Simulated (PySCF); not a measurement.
**B3LYP/def2-TZVPPD run of NH3 (ammonia)**

What is the energy change on altering one bond length of NH3 (ammonia) at B3LYP/def2-TZVPPD? Input form: a Python script.

The calculation is run with PySCF 2.14.0.

3 further runs of the same task are left out: 3 set aside as unsound or not needed.

**Measured values to compare with.**

From NIST CCCBDB, for the gas: dipole moment 1.47 D.

The runs below are set against these values where they give the same quantity.

## (1) The system as given

The species is NH3 (4 atoms), meant as a singlet with charge 0. As SMILES, `N`. Geometry: relaxed at PBE0-D4/def2-TZVP.

Bond lengths: N1–H2 1.013 Å, N1–H3 1.013 Å, N1–H4 1.013 Å. Angles: H2–N1–H3 107.1°, H2–N1–H4 107.1°, H3–N1–H4 107.1°.

## (2) The energy at B3LYP/def2-TZVPPD

job.py reads:

```python
from pyscf import gto, dft

mol = gto.Mole()
mol.atom = '''
N     -0.132111     0.471430     0.209627
H      0.926854    -0.570357     1.415745
H     -1.677094    -0.570584    -0.224707
H      0.882351     0.669492    -1.400665
'''
mol.charge = 0
mol.verbose = 3
mol.spin = 0
mol.max_memory = 1860
mol.basis = 'def2-tzvppd'
mol.unit = 'bohr'
mol.build()

mf = dft.RKS(mol, xc='b3lyp')
mf.grids.level = 5
mf.conv_tol = 1e-10
mf.kernel()
if not mf.converged:
    mf = mf.newton().run(mf.mo_coeff, mf.mo_occ)

etot = mf.e_tot
print('E(%s) = %.9f' % ('B3LYP', etot))
```

Run with:

```bash
$ OMP_NUM_THREADS=1 python job.py
```

The log of the run:

```text
converged SCF energy = -56.5902919004294
E(B3LYP) = -56.590291900
```

Run time: 4.2 s. Hardware: 1 thread of Arm Neoverse V2, shared host; peak memory 0.4 GiB.

## (3) The distorted shape

input.xyz reads:

```xyz
4

N     -0.338349     0.197060     0.537033
H      0.222031    -0.354230     1.175283
H     -1.155919    -0.354350     0.307193
H      0.466920     0.354280    -0.741200
```

run.py reads:

```python
from pyscf import gto, dft

mol = gto.Mole()
mol.atom = 'input.xyz'
mol.basis = 'def2-tzvppd'
mol.verbose = 4
mol.max_memory = 1860
mol.charge = 0
mol.build()

mf = dft.RKS(mol)
mf.xc = 'b3lyp'
mf.grids.level = 5
mf.conv_tol = 1e-10
mf.kernel()
if not mf.converged:
    mf = mf.newton().run(mf.mo_coeff, mf.mo_occ)

energy = mf.e_tot
print('Final energy', energy)
```

Run with:

```bash
$ OMP_NUM_THREADS=1 python run.py
```

The log of the run:

```text
PySCF version 2.14.0

[INPUT] num. atoms = 4
[INPUT] num. electrons = 10
[INPUT] charge = 0
[INPUT] spin (= nelec alpha-beta = 2S) = 0
[INPUT] symmetry False subgroup None
[INPUT] Mole.unit = angstrom
[INPUT] Symbol           X                Y                Z      unit          X                Y                Z       unit  Magmom
[INPUT]  1 N     -0.338349000000   0.197060000000   0.537033000000 AA   -0.639386944520   0.372389430107   1.014845289854 Bohr   0.0
[INPUT]  2 H      0.222031000000  -0.354230000000   1.175283000000 AA    0.419577781163  -0.669397685105   2.220962988857 Bohr   0.0
[INPUT]  3 H     -1.155919000000  -0.354350000000   0.307193000000 AA   -2.184370332181  -0.669624452240   0.580510637384 Bohr   0.0
[INPUT]  4 H      0.466920000000   0.354280000000  -0.741200000000 AA    0.882350922082   0.669492171411  -1.400665003528 Bohr   0.0

[... 58 lines left out ...]
converged SCF energy = -56.5072722108878
Final energy -56.50727221088776
```

Run time: 5.1 s. Hardware: 1 thread of Arm Neoverse V2, shared host; peak memory 0.4 GiB.

## (4) What came out

At B3LYP/def2-TZVPPD:

| quantity | value |
| --- | --- |
| first shape: total energy | -56.59029 Eh |
| first shape: dipole moment | 1.50 D |
| first shape: HOMO energy | -7.45 eV |
| first shape: LUMO energy | -0.01 eV |
| first shape: HOMO–LUMO gap | 7.45 eV |
| distorted shape: total energy | -56.50727 Eh |
| distorted shape: dipole moment | 1.39 D |
| distorted shape: HOMO energy | -7.47 eV |
| distorted shape: LUMO energy | -1.55 eV |
| distorted shape: HOMO–LUMO gap | 5.92 eV |
| energy change with the N1–H4 bond stretched from 1.013 to 1.519 Å | 2.259 eV |

What this shows: With the N1–H4 bond stretched from 1.013 to 1.519 Å the energy rises by 2.26 eV (52 kcal/mol). The first shape isn't relaxed at this level, so the change isn't measured from a minimum. Mulliken charges (first shape) run from -0.33 on N1 to +0.11 on H2; in a basis this large or diffuse they mean little. The measured dipole moment is 1.47 D (NIST CCCBDB); the computed value is 0.03 D (2.1 %) too high. Mulliken charges (distorted shape) run from -0.37 on N1 to +0.14 on H4; in a basis this large or diffuse they mean little.
